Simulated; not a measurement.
# C2H4F2O: single points with varied inputs

How do the results and run time of C2H4F2O respond when the settings are drawn wide?

Computed with an electronic-structure code, Gaussian basis. Level: the settings change from run to run.

## (1) The relaxed structure

The structure was relaxed beforehand with PBE0-D4 in a triple-zeta def2 set.

SMILES `CC(O)(F)F`, 9 atoms, charge 0, spin multiplicity 1.

Atoms are counted from 1 here; the program's logs count them from 0.

Bond lengths: C1–C2 1.498 Å, C1–H6 1.089 Å, C1–H7 1.089 Å, C1–H8 1.089 Å, C2–O3 1.354 Å, C2–F4 1.366 Å, C2–F5 1.366 Å, O3–H9 0.965 Å. Angles: C2–C1–H6 109.4°, C2–C1–H7 109.4°, C2–C1–H8 109.2°, H6–C1–H7 109.5°, H6–C1–H8 109.7°, H7–C1–H8 109.7°, C1–C2–O3 111.3°, C1–C2–F4 110.6°, C1–C2–F5 110.6°, O3–C2–F4 109.9°, O3–C2–F5 109.9°, F4–C2–F5 104.4°, C2–O3–H9 108.4°.

As a file:

```
C    -0.97563   -0.14874   -0.31035
C     0.46811    0.13119   -0.02545
O     0.81430   -0.28884    1.21442
F     1.26698   -0.46645   -0.95832
F     0.73409    1.46460   -0.15541
H    -1.59508    0.37084    0.41913
H    -1.15599   -1.22051   -0.24251
H    -1.21637    0.20159   -1.31270
H     1.74799   -0.08988    1.35410
```

## (2) B97/cc-pVTZ

Options: coordinates scaled by 0.92, high accuracy.

in.yaml

```yaml
crystal:
  periodic: [false, false, false]
  atoms:
    - {symbol: C, position_ang: [-0.897579, -0.136843, -0.285522]}
    - {symbol: C, position_ang: [0.430664, 0.120695, -0.023419]}
    - {symbol: O, position_ang: [0.749154, -0.265733, 1.117270]}
    - {symbol: F, position_ang: [1.165620, -0.429137, -0.881657]}
    - {symbol: F, position_ang: [0.675364, 1.347430, -0.142981]}
    - {symbol: H, position_ang: [-1.467470, 0.341177, 0.385601]}
    - {symbol: H, position_ang: [-1.063514, -1.122873, -0.223105]}
    - {symbol: H, position_ang: [-1.119060, 0.185463, -1.207686]}
    - {symbol: H, position_ang: [1.608149, -0.082686, 1.245767]}
basis:
  gaussian: {orbitals: cc-pVTZ}
hamiltonian: {xc: {name: B97}}
accuracy: high
```

On the command line:

```bash
> dft run in.yaml --threads 2 --pin off --events-out ev --progress --plain --max-ram 4352MiB
```

What it wrote:

```text
Functional definition: B97
  name "B97"
  cite "Becke, J. Chem. Phys. 107, 8554 (1997) doi:10.1063/1.475007"
  parameter cx = 0.1943
  parameter cx0 = 0.8094
  parameter cx1 = 0.5073
  parameter cx2 = 0.7481
  parameter css0 = 0.1737
  parameter css1 = 2.3487
  parameter css2 = -2.4868
  parameter cos0 = 0.9454
  parameter cos1 = 0.7471
  parameter cos2 = -4.5961
  exchange = spin_sum(e_x_unif_s*poly(b97_u_x, cx0, cx1, cx2)) + cx*exact_x
  correlation = spin_sum(e_c_pw_same_spin*poly(b97_u_same, css0, css1, css2))
      + integral(e_c_pw_opposite_spin*poly(b97_u_opposite, cos0, cos1, cos2))
3689 factors; integrals over basis functions are off by at most 3.6e-9 eV
mean field evaluation 1: about -9610.2717 eV, gradient 7.1e1 eV
mean field evaluation 2: about -9608.4558 eV, gradient 7.6e1 eV
mean field evaluation 4: about -9618.5505 eV, gradient 3.1e0 eV
mean field evaluation 8: about -9618.7692 eV, gradient 4.8e-1 eV
mean field evaluation 16: about -9618.7696 eV, gradient 3.2e-5 eV
mean field -9618.76959483 eV, -353.4832627736 hartree, gradient 5.4e-9 eV, S^2 0.000000; 0 other end points of the search recorded, 0 dependent functions left out
reference -9618.76959665 eV, -353.4832628406 hartree; 21, 21 occupied and 185, 185 virtual orbitals, 3689 factors
Total energy: -9618.76959665 eV, -353.4832628406 hartree
```

It took 37 s on 2 threads of Arm Neoverse V1, shared host; peak memory 1.4 GiB.

## (3) RPBE/6-31++G**

This run has charge +1, multiplicity 2, high accuracy, the search for lower states set to off.

in.yaml

```yaml
crystal:
  periodic: [false, false, false]
  atoms:
    - {symbol: C, position_ang: [-0.975629, -0.148742, -0.310350]}
    - {symbol: C, position_ang: [0.468113, 0.131191, -0.025455]}
    - {symbol: O, position_ang: [0.814298, -0.288840, 1.214424]}
    - {symbol: F, position_ang: [1.266979, -0.466453, -0.958323]}
    - {symbol: F, position_ang: [0.734091, 1.464598, -0.155414]}
    - {symbol: H, position_ang: [-1.595076, 0.370845, 0.419132]}
    - {symbol: H, position_ang: [-1.155993, -1.220514, -0.242506]}
    - {symbol: H, position_ang: [-1.216370, 0.201590, -1.312702]}
    - {symbol: H, position_ang: [1.747988, -0.089876, 1.354095]}
basis:
  gaussian: {orbitals: "6-31++G**"}
total_charge: 1
magnetization: {spin_polarized: true, initial_magnetization: 1}
hamiltonian: {xc: {name: RPBE}}
accuracy: high
scf: {lower_state_search: off}
output: {forces: true}
```

Same command.

What it wrote:

```text
Functional definition: RPBE
  name "RPBE"
  cite "Hammer, Hansen & Nørskov, Phys. Rev. B 59, 7413 (1999) doi:10.1103/PhysRevB.59.7413"
  cite "Perdew, Burke & Ernzerhof, Phys. Rev. Lett. 77, 3865 (1996) doi:10.1103/PhysRevLett.77.3865"
  parameter kappa = 0.804
  parameter beta = 0.06672455060314922
  exchange = rpbe_x(kappa = kappa, mu = beta*pi^2/3)
  correlation = pbe_c(beta = beta)
these checks for a lower state are left out or cut short: stability, starts, cluster_reference, orbital_swaps, neighbouring_geometries, increment
2590 factors; integrals over basis functions are off by at most 3.7e-9 eV
mean field evaluation 1: about -9595.8547 eV, gradient 5.6e1 eV
mean field evaluation 2: about -9584.2700 eV, gradient 6.8e1 eV
mean field evaluation 4: about -9606.6290 eV, gradient 2.1e1 eV
mean field evaluation 8: about -9608.2988 eV, gradient 6.1e0 eV
mean field evaluation 16: about -9607.5066 eV, gradient 1.4e1 eV
mean field -9608.47418124 eV, -353.1049133029 hartree, gradient 1.7e-8 eV, S^2 0.752043; 0 other end points of the search recorded, 0 dependent functions left out
the calculation of the forces begins
reference -9608.47418915 eV, -353.1049135937 hartree; 21, 20 occupied and 98, 99 virtual orbitals, 2590 factors
Total energy: -9608.47418915 eV, -353.1049135937 hartree
Atom 0 at    -0.975629    -0.148742    -0.310350 Å, force     0.655441     0.437059    -0.623929 eV/Å
Atom 1 at     0.468113     0.131191    -0.025455 Å, force    -2.373750     0.512791    -2.802349 eV/Å
Atom 2 at     0.814298    -0.288840     1.214424 Å, force    -0.150553    -0.620712     1.398308 eV/Å
Atom 3 at     1.266979    -0.466453    -0.958323 Å, force     0.905199    -0.770158     0.029449 eV/Å
Atom 4 at     0.734091     1.464598    -0.155414 Å, force     0.461230     0.843821     0.700889 eV/Å
Atom 5 at    -1.595076     0.370845     0.419132 Å, force    -0.677931     0.066711     0.691176 eV/Å
Atom 6 at    -1.155993    -1.220514    -0.242506 Å, force    -0.441155    -0.798607     0.329172 eV/Å
Atom 7 at    -1.216370     0.201590    -1.312702 Å, force    -0.090644     0.115085    -0.339437 eV/Å
Atom 8 at     1.747988    -0.089876     1.354095 Å, force     1.712162     0.214010     0.616721 eV/Å
Dipole moment:    -0.127384    -0.203478     0.404204 e Å
Checks for a lower state left out: stability, starts, cluster_reference, orbital_swaps, neighbouring_geometries, increment
```

Run time: 11 s. Hardware: 2 threads of Arm Neoverse V1, shared host.

Largest force 3.708 eV/Å, ⟨S²⟩ 0.752.

## (4) wPBEh/def2-TZVPD

Set apart from the defaults: atoms shaken by 0.15 Å.

in.yaml

```yaml
crystal:
  periodic: [false, false, false]
  atoms:
    - {symbol: C, position_ang: [-0.808811, -0.204592, -0.414632]}
    - {symbol: C, position_ang: [0.630852, -0.023668, 0.256338]}
    - {symbol: O, position_ang: [1.043726, -0.340143, 0.935780]}
    - {symbol: F, position_ang: [1.222480, -0.517843, -0.890670]}
    - {symbol: F, position_ang: [0.857252, 0.978425, -0.388373]}
    - {symbol: H, position_ang: [-1.426234, 0.375218, 0.459345]}
    - {symbol: H, position_ang: [-1.186932, -1.117110, -0.265744]}
    - {symbol: H, position_ang: [-1.106967, 0.184383, -1.338033]}
    - {symbol: H, position_ang: [1.758654, -0.232247, 1.171144]}
basis:
  gaussian: {orbitals: def2-TZVPD}
hamiltonian: {xc: {name: wPBEh}}
output: {forces: true}
```

Launched as before.

What it wrote:

```text
Functional definition: wPBEh
  name "wPBEh"
  cite "Heyd, Scuseria & Ernzerhof, J. Chem. Phys. 118, 8207 (2003) doi:10.1063/1.1564060"
  cite "Krukau, Vydrov, Izmaylov & Scuseria, J. Chem. Phys. 125, 224106 (2006) doi:10.1063/1.2404663"
  cite "Heyd & Scuseria, J. Chem. Phys. 120, 7274 (2004) doi:10.1063/1.1668634"
  cite "Ernzerhof & Perdew, J. Chem. Phys. 109, 3313 (1998) doi:10.1063/1.476928"
  cite "Perdew, Burke & Ernzerhof, Phys. Rev. Lett. 77, 3865 (1996) doi:10.1103/PhysRevLett.77.3865"
  parent pbe
  parameter a = 0.25
  parameter omega = 0.11/bohr
  exchange = wpbe_x - a*pbe_x_sr(omega) + a*exact_x_sr(omega)
  correlation = pbe_c
1130 factors; their error is unknown
124 factors; integrals over basis functions are off by at most 8.0e-7 eV
mean field evaluation 1: about -9580.8865 eV, gradient 8.5e1 eV
mean field evaluation 2: about -9571.6753 eV, gradient 1.1e2 eV
mean field evaluation 4: about -9591.9031 eV, gradient 5.8e0 eV
mean field evaluation 8: about -9591.9562 eV, gradient 1.4e-1 eV
mean field evaluation 16: about -9591.9758 eV, gradient 3.5e-4 eV
mean field -9591.97580990 eV, -352.4986093391 hartree, gradient 2.4e-5 eV, S^2 0.000000; 0 other end points of the search recorded, 0 dependent functions left out
the calculation of the forces begins
reference -9591.97585914 eV, -352.4986111487 hartree; 21, 21 occupied and 209, 209 virtual orbitals, 1130 factors
Total energy: -9591.97585914 eV, -352.4986111487 hartree
Atom 0 at    -0.808811    -0.204592    -0.414632 Å, force    -2.356858     2.668986     7.368717 eV/Å
Atom 1 at     0.630852    -0.023668     0.256338 Å, force   -57.362380    32.133272   -90.464205 eV/Å
Atom 2 at     1.043726    -0.340143     0.935780 Å, force    31.945959   -41.634949    86.586072 eV/Å
Atom 3 at     1.222480    -0.517843    -0.890670 Å, force     6.015816   -14.336144    -9.298649 eV/Å
Atom 4 at     0.857252     0.978425    -0.388373 Å, force     1.041261    22.750694     1.514737 eV/Å
Atom 5 at    -1.426234     0.375218     0.459345 Å, force     0.401561    -0.777843    -2.081939 eV/Å
Atom 6 at    -1.186932    -1.117110    -0.265744 Å, force    -1.329491    -4.028005     0.224512 eV/Å
Atom 7 at    -1.106967     0.184383    -1.338033 Å, force     0.679954     0.846328    -1.323020 eV/Å
Atom 8 at     1.758654    -0.232247     1.171144 Å, force    20.964179     2.377662     7.473775 eV/Å
Dipole moment:     0.152983    -0.055335     0.809630 e Å
```

Run time: 8.5 s. Hardware: 2 threads of Arm Neoverse V1, shared host; peak memory 0.6 GiB.

Largest force 111.834 eV/Å, dipole 3.97 D.

## (5) HSE06/aug-pcseg-2

Set apart from the defaults: the search for lower states set to off.

in.yaml

```yaml
crystal:
  periodic: [false, false, false]
  atoms:
    - {symbol: C, position_ang: [-0.975629, -0.148742, -0.310350]}
    - {symbol: C, position_ang: [0.468113, 0.131191, -0.025455]}
    - {symbol: O, position_ang: [0.814298, -0.288840, 1.214424]}
    - {symbol: F, position_ang: [1.266979, -0.466453, -0.958323]}
    - {symbol: F, position_ang: [0.734091, 1.464598, -0.155414]}
    - {symbol: H, position_ang: [-1.595076, 0.370845, 0.419132]}
    - {symbol: H, position_ang: [-1.155993, -1.220514, -0.242506]}
    - {symbol: H, position_ang: [-1.216370, 0.201590, -1.312702]}
    - {symbol: H, position_ang: [1.747988, -0.089876, 1.354095]}
basis:
  gaussian: {orbitals: aug-pcseg-2}
hamiltonian: {xc: {name: HSE06}}
scf: {lower_state_search: off}
output: {forces: true}
```

Same command.

What it wrote:

```text
Functional definition: HSE06
  name "HSE06"
  cite "Heyd, Scuseria & Ernzerhof, J. Chem. Phys. 118, 8207 (2003) doi:10.1063/1.1564060"
  cite "Krukau, Vydrov, Izmaylov & Scuseria, J. Chem. Phys. 125, 224106 (2006) doi:10.1063/1.2404663"
  cite "Heyd & Scuseria, J. Chem. Phys. 120, 7274 (2004) doi:10.1063/1.1668634"
  cite "Ernzerhof & Perdew, J. Chem. Phys. 109, 3313 (1998) doi:10.1063/1.476928"
  cite "Perdew, Burke & Ernzerhof, Phys. Rev. Lett. 77, 3865 (1996) doi:10.1103/PhysRevLett.77.3865"
  parent pbe
  parameter a = 0.25
  parameter omega = 0.11/bohr
  # The whole range is PBE's own exchange, as in plane waves. The composition of these papers is wPBEh.
  exchange = pbe_x - a*pbe_x_sr(omega) + a*exact_x_sr(omega)
  correlation = pbe_c
these checks for a lower state are left out or cut short: stability, starts, cluster_reference, orbital_swaps, neighbouring_geometries, increment
1241 factors; their error is unknown
153 factors; integrals over basis functions are off by at most 1.4e-6 eV
mean field evaluation 1: about -9606.8967 eV, gradient 6.5e1 eV
mean field evaluation 2: about -9602.6662 eV, gradient 7.9e1 eV
mean field evaluation 4: about -9614.4532 eV, gradient 3.2e0 eV
mean field evaluation 8: about -9614.4735 eV, gradient 3.0e-2 eV
mean field evaluation 16: about -9614.4741 eV, gradient 8.1e-3 eV
mean field -9614.47412488 eV, -353.3254071647 hartree, gradient 3.3e-6 eV, S^2 0.000000; 0 other end points of the search recorded, 0 dependent functions left out
the calculation of the forces begins
reference -9614.47418236 eV, -353.3254092769 hartree; 21, 21 occupied and 301, 301 virtual orbitals, 1241 factors
Total energy: -9614.47418236 eV, -353.3254092769 hartree
Atom 0 at    -0.975629    -0.148742    -0.310350 Å, force    -0.041748    -0.006152    -0.012543 eV/Å
Atom 1 at     0.468113     0.131191    -0.025455 Å, force    -0.030177    -0.010043     0.003831 eV/Å
Atom 2 at     0.814298    -0.288840     1.214424 Å, force     0.129114     0.026343     0.021741 eV/Å
Atom 3 at     1.266979    -0.466453    -0.958323 Å, force     0.018725    -0.009984    -0.016584 eV/Å
Atom 4 at     0.734091     1.464598    -0.155414 Å, force     0.009056     0.025191    -0.001847 eV/Å
Atom 5 at    -1.595076     0.370845     0.419132 Å, force     0.013271    -0.015142    -0.020293 eV/Å
Atom 6 at    -1.155993    -1.220514    -0.242506 Å, force     0.001347     0.028519    -0.002173 eV/Å
Atom 7 at    -1.216370     0.201590    -1.312702 Å, force     0.003045    -0.010297     0.026826 eV/Å
Atom 8 at     1.747988    -0.089876     1.354095 Å, force    -0.102631    -0.028435     0.001042 eV/Å
Dipole moment:    -0.117080    -0.079627     0.113301 e Å
Checks for a lower state left out: stability, starts, cluster_reference, orbital_swaps, neighbouring_geometries, increment
```

It took 12 s on 2 threads of Arm Neoverse V1, shared host; peak memory 1.1 GiB.

Largest force 0.134 eV/Å, dipole 0.87 D.

(Part 1 of 2 ends here.)
